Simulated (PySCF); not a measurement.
# LiSi⁻ (triplet): the SCF solver's settings

Aim: find out which solver settings change the answer for LiSi⁻ (triplet).

Computed with PySCF 2.14.0. Level: each script names its method and basis.

1 further run of the same task is left out (it didn't finish).

## (1) Where the work starts

LiSi⁻ (triplet): 2 atoms, charge -1, spin multiplicity 3.

Bond lengths: Li1–Si2 2.500 Å.

## (2) Base script

The input, input.py:

```python
from pyscf import gto, dft

mol = gto.M(
    atom='Li 0 0 0; Si 0 0 2.5',
    basis='aug-cc-pvdz',
    charge=-1,
    spin=2,
    symmetry=True,
    verbose=4,
)
mf = dft.UKS(mol, xc='wb97x')
mf = mf.newton()
mf.kernel()
mf.dip_moment()
print('orbital energies (hartree):', [e[max(0, n-3):n+3].round(4) for e, n in zip(mf.mo_energy, mol.nelec)])
```

Started as:

```sh
$ OMP_NUM_THREADS=1 python input.py
```

Its log is not repeated here.

Base result: E(SCF) = -296.929004 Eh, 7 macro-iterations, ⟨S²⟩ = 2.759.

⟨S²⟩ = 2.76 against 2.00 for a pure state: the determinant is spin-contaminated. The bond length is a typed value, not an optimised one. The dipole of an ion depends on the origin. The triplet is typed in the script; nothing here shows that it is the ground state.

## (3) Point-group symmetry off

Variant 1 changes point-group symmetry: on → off.

input.py, as its differences from that of step 2:

```diff
@@ -7,3 +7,2 @@
     spin=2,
-    symmetry=True,
     verbose=4,
```

Started as:

```sh
$ OMP_NUM_THREADS=1 python input.py
```

The log of the run:

```text
PySCF version 2.14.0

[INPUT] verbose = 4
[INPUT] num. atoms = 2
[INPUT] num. electrons = 18
[INPUT] charge = -1
[INPUT] spin (= nelec alpha-beta = 2S) = 2
[INPUT] symmetry False subgroup None
[INPUT] Mole.unit = angstrom
[INPUT] Symbol           X                Y                Z      unit          X                Y                Z       unit  Magmom
[INPUT]  1 Li     0.000000000000   0.000000000000   0.000000000000 AA    0.000000000000   0.000000000000   0.000000000000 Bohr   0.0
[INPUT]  2 Si     0.000000000000   0.000000000000   2.500000000000 AA    0.000000000000   0.000000000000   4.724315311413 Bohr   0.0

nuclear repulsion = 8.890177143456
number of shells = 16
number of NR pGTOs = 85
number of NR cGTOs = 50
basis = aug-cc-pvdz
ecp = {}

******** <class 'pyscf.soscf.newton_ah.SecondOrderUKS'> ********
method = SecondOrderUKS
initial guess = minao
damping factor = 0
level_shift factor = 0
DIIS = <class 'pyscf.scf.diis.CDIIS'>
diis_start_cycle = 1
diis_space = 8
diis_damp = 0
SCF conv_tol = 1e-09
SCF conv_tol_grad = None
SCF max_cycles = 50
direct_scf = True
direct_scf_tol = 1e-13
number electrons alpha = 10  beta = 8
XC library pyscf.dft.libxc version 7.0.0
    S. Lehtola, C. Steigemann, M. J.T. Oliveira, and M. A.L. Marques.,  SoftwareX 7, 1–5 (2018)
XC functionals = wb97x
    J.-D. Chai and M. Head-Gordon.,  J. Chem. Phys. 128, 084106 (2008)
radial grids:
    Treutler-Ahlrichs [JCP 102, 346 (1995); DOI:10.1063/1.469408] (M4) radial grids

becke partition: Becke, JCP 88, 2547 (1988); DOI:10.1063/1.454033
pruning grids: <function nwchem_prune>
grids dens level: 3
symmetrized grids: False
atomic radii adjust function: <function treutler_atomic_radii_adjust>
small_rho_cutoff = 0
******** <class 'pyscf.dft.uks.UKS'> Newton solver flags ********
SCF tol = 1e-09
conv_tol_grad = None
max. SCF cycles = 50
direct_scf = True
direct_scf_tol = 1e-13
max_cycle_inner = 12
max_stepsize = 0.05
ah_start_tol = 1e+09
ah_level_shift = 0
ah_conv_tol = 1e-12
ah_lindep = 1e-14
ah_start_cycle = 1
ah_max_cycle = 40
ah_grad_trust_region = 2.5
kf_interval = 4
kf_trust_region = 5
canonicalization = True
Set conv_tol_grad to 3.16228e-05
tot grids = 32904
[... the frontier-level lines of each cycle are left out ...]

Initial guess E= -296.887547273719  |g|= 0.132671
macro= 0  E= -296.922191707793  delta_E= -0.0346444  |g|= 0.0393848  4 KF 22 JK
macro= 1  E= -296.927948447924  delta_E= -0.00575674  |g|= 0.0436323  2 KF 8 JK
macro= 2  E= -296.928981536207  delta_E= -0.00103309  |g|= 0.00298343  3 KF 10 JK
macro= 3  E= -296.928999803137  delta_E= -1.82669e-05  |g|= 0.00231329  2 KF 5 JK
macro= 4  E= -296.929000793546  delta_E= -9.90409e-07  |g|= 0.000317873  3 KF 10 JK
macro= 5  E= -296.929003862978  delta_E= -3.06943e-06  |g|= 6.59148e-05  2 KF 8 JK
macro= 6  E= -296.929003863545  delta_E= -5.67184e-10  |g|= 1.62362e-05  1 KF 3 JK
Canonicalize SCF orbitals
macro X = 7  E=-296.929003863545  |g|= 1.62362e-05  total 18 KF 74 JK
converged SCF energy = -296.929003863545  <S^2> = 2.7588604  2S+1 = 3.4692134

WARN: System has nonzero charge -1; the dipole moment is origin-dependent.
Location of origin: [0. 0. 0.]

Dipole moment(X, Y, Z, Debye): -0.00000, -0.00000, -4.19895
orbital energies (hartree): [array([-0.12  , -0.0979, -0.0979,  0.1107,  0.121 ,  0.1241]), array([-1.9575, -0.2783, -0.0311,  0.0826,  0.0833,  0.0833])]
```

It took 19 s on 1 thread of Intel Xeon Platinum 8375C at 2.90GHz, shared host.

This run: E(SCF) = -296.929004 Eh (no change), 7 macro-iterations, ⟨S²⟩ = 2.759.

## (4) DIIS space 2

Variant 2 changes DIIS space: default → 2.

input.py, as its differences from that of step 2:

```diff
@@ -11,2 +11,3 @@
 mf = dft.UKS(mol, xc='wb97x')
+mf.diis_space = 2
 mf = mf.newton()
```

Started as:

```sh
$ OMP_NUM_THREADS=1 python input.py
```

The log of the run, cut to the lines that bear on the results:

```text
[lines on the frontier levels of each cycle are left out]
[... 7 set-up lines left out, the same as in an earlier log ...]
[INPUT] symmetry True subgroup None
[... 6 set-up lines left out, the same as in an earlier log ...]
point group symmetry = Coov
symmetry origin: [0.         0.         3.89061261]
symmetry axis x: [1. 0. 0.]
symmetry axis y: [0. 1. 0.]
symmetry axis z: [0. 0. 1.]
num. orbitals of irrep A1 = 20
num. orbitals of irrep E1x = 11
num. orbitals of irrep E1y = 11
num. orbitals of irrep E2x = 4
num. orbitals of irrep E2y = 4
[... 5 set-up lines left out, the same as in an earlier log ...]
Freeze 0 electrons in irreps []
    18 free electrons in irreps A1 E1x E1y E2x E2y
[... 1 set-up line left out, the same as in an earlier log ...]
******** <class 'pyscf.soscf.newton_ah.SecondOrderSymAdaptedUKS'> ********
method = SecondOrderSymAdaptedUKS
[... 5 set-up lines left out, the same as in an earlier log ...]
diis_space = 2
[... 17 set-up lines left out, the same as in an earlier log ...]
symmetrized grids: True
[... 2 set-up lines left out, the same as in an earlier log ...]
******** <class 'pyscf.dft.uks_symm.SymAdaptedUKS'> Newton solver flags ********
[... 19 set-up lines left out, the same as in an earlier log ...]
[... 1 set-up line left out, the same as in an earlier log ...]
[... 1 set-up line left out, the same as in an earlier log ...]
[... 1 set-up line left out, the same as in an earlier log ...]
[... 1 set-up line left out, the same as in an earlier log ...]
[... 1 set-up line left out, the same as in an earlier log ...]
[... 2 set-up lines left out, the same as in an earlier log ...]
macro= 0  E= -296.922191707794  delta_E= -0.0346444  |g|= 0.0393848  4 KF 22 JK
macro= 1  E= -296.927948447924  delta_E= -0.00575674  |g|= 0.0436323  2 KF 8 JK
macro= 2  E= -296.928981536207  delta_E= -0.00103309  |g|= 0.00298343  3 KF 10 JK
macro= 3  E= -296.928999803137  delta_E= -1.82669e-05  |g|= 0.00231329  2 KF 5 JK
macro= 4  E= -296.929000793546  delta_E= -9.90409e-07  |g|= 0.000317873  3 KF 10 JK
macro= 5  E= -296.929003862978  delta_E= -3.06943e-06  |g|= 6.59148e-05  2 KF 8 JK
macro= 6  E= -296.929003863545  delta_E= -5.67525e-10  |g|= 1.62362e-05  1 KF 3 JK
Canonicalize SCF orbitals
macro X = 7  E=-296.929003863545  |g|= 1.62362e-05  total 18 KF 74 JK
converged SCF energy = -296.929003863545  <S^2> = 2.7588604  2S+1 = 3.4692134

WARN: Orbital degeneracy broken

WARN: System has nonzero charge -1; the dipole moment is origin-dependent.
Location of origin: [0. 0. 0.]

Dipole moment(X, Y, Z, Debye):  0.00000,  0.00000, -4.19895
orbital energies (hartree): [array([-0.12  , -0.0979, -0.0979,  0.1107,  0.121 ,  0.1241]), array([-1.9575, -0.2783, -0.0311,  0.0826,  0.0833,  0.0833])]
```

It took 19 s on 1 thread of Intel Xeon Platinum 8375C at 2.90GHz, shared host.

Outcome: E(SCF) = -296.929004 Eh (no change), 7 macro-iterations, ⟨S²⟩ = 2.759.

## (5) Side by side

```csv
run,E(SCF) (hartree),from base (eV),cycles,"gap, α spin (eV)"
base,-296.929004,0,7 macro,5.68
point-group symmetry off,-296.929004,0.0000,7 macro,5.68
DIIS space 2,-296.929004,0.0000,7 macro,5.68
```

Wall time on 1 thread of Intel Xeon Platinum 8375C at 2.90GHz, shared host, start-up included: base 18 s; point-group symmetry off 19 s; DIIS space 2 19 s.

Distance from each run's final energy (log10 hartree) by cycle:

```csv
run,cycle 1,cycle 2,cycle 3,cycle 5,cycle 8,cycle 12
base,-2.2,-3.0,-4.7,-5.5,done,done
point-group symmetry off,-2.2,-3.0,-4.7,-5.5,done,done
DIIS space 2,-2.2,-3.0,-4.7,-5.5,done,done
```

What this shows: With point-group symmetry off or DIIS space 2 the SCF ends at the base energy. The cycles with DIIS space 2 repeat those of the base digit for digit, so the setting never acted.
